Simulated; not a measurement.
## Data sheet: TiSe2 (DFT)

TiSe$_{2}$:
```yaml
crystal:
  lattice:
    - [3.54666, 0.00000, 0.00000]
    - [-1.77333, 3.07150, 0.00000]
    - [0.00000, 0.00000, 6.14977]
  atoms:
    - { symbol: Ti, position: [0.00000, 0.00000, 0.00000] }
    - { symbol: Se, position: [0.33333, 0.66667, 0.24708] }
    - { symbol: Se, position: [0.66667, 0.33333, 0.75292] }
```

Space group P-3m1 (No. 164), CdI2 type; conventional cell a = b = 3.547 Å, c = 6.150 Å, α = β = 90.00°, γ = 120.00°.

Method: r²SCAN+D4 in a plane-wave PAW code. Geometry: relaxed at this level of theory. Other levels are named where they apply.

Cell and energy:

```
Item                                                          Result
-----------------------------------------------------  -------------
Volume per atom                                             22.33 Å³
Density                                                   5.10 g/cm³
Formation energy from the elements (no fitted shifts)  -1.31 eV/atom
```

Electronic structure:

```
Property                                                                                          Value
---------------------------------------------------------  --------------------------------------------
Electronic character                                                                  metallic (no gap)
Density of states at the Fermi level                       0.13 states/eV per atom (mean over ±0.08 eV)
Gap with spin–orbit coupling                                                            none (metallic)
Z2 indices of the occupied bands with spin–orbit coupling                                       0;(000)
```

Mechanics:

```
Item                                                                                                          Value
--------------------------------------------  ---------------------------------------------------------------------
Bulk modulus (Birch–Murnaghan fit)                                                                         26.0 GPa
Pressure derivative B′                                                                                         11.1
Elastic constants (relaxed ions, GPa)         C11 = 116, C12 = 25.5, C13 = 11.1, C14 = -3.3, C33 = 30.2, C44 = 11.2
Mechanical stability                                                         stable (all eigenvalues of C positive)
Hill bulk and shear moduli                                                                        32.7 and 22.6 GPa
Young's modulus                                                                                            55.1 GPa
Poisson's ratio                                                                                                0.22
Debye temperature from the elastic constants                                                                  246 K
```

Phonons:

```
Item                                            Value
-----------------------------  ----------------------
Highest zone-centre frequency                303 cm⁻¹
Zone-centre stability          no imaginary mode at Γ
```

Charges:

```
Quantity                     Result
-------------  --------------------
Bader charges  Ti +1.71, Se -0.86 e
```

Measured values beside these (the calculation is for a static lattice, so differences also hold thermal and zero-point effects unless the basis says static lattice):

| quantity | measured | r²SCAN+D4 | basis and source |
|---|---|---|---|
| a (Å) | 3.536 | 3.547 | temperature not stated; as given in Torbjörn Björkman, The Journal of Chemical Physics (2014), arXiv:1406.2436 |
| c (Å) | 5.996 | 6.150 | temperature not stated; as given in Torbjörn Björkman, The Journal of Chemical Physics (2014), arXiv:1406.2436 |
| C33 (GPa) | 39.0 | 30.2 | temperature not stated; sources disagree; as given in T Björkman, A Gulans, A V Krasheninnikov et al., Journal of Physics Condensed Matter (2012), arXiv:1206.3542 |

The cell was relaxed with r²SCAN+D4 under the symmetry of its start. It is the undistorted high-temperature phase: on cooling, TiSe2 forms a 2×2×2 charge-density wave, which neither this cell nor phonons at Γ alone can show. No spin polarisation was allowed. As this level gives no gap, shear constants depend on the k-mesh and smearing (Fermi–Dirac, 0.1 eV here). As this level gives no gap, phonon frequencies hold no LO–TO term and depend on the k-mesh and smearing (Fermi–Dirac, 0.1 eV here). The references are the lowest solids computed at this level, not always the standard phases. Scalar-relativistic: spin–orbit coupling is off unless named, which matters more the heavier the elements.

Potentials: the later of the program's two PAW sets.
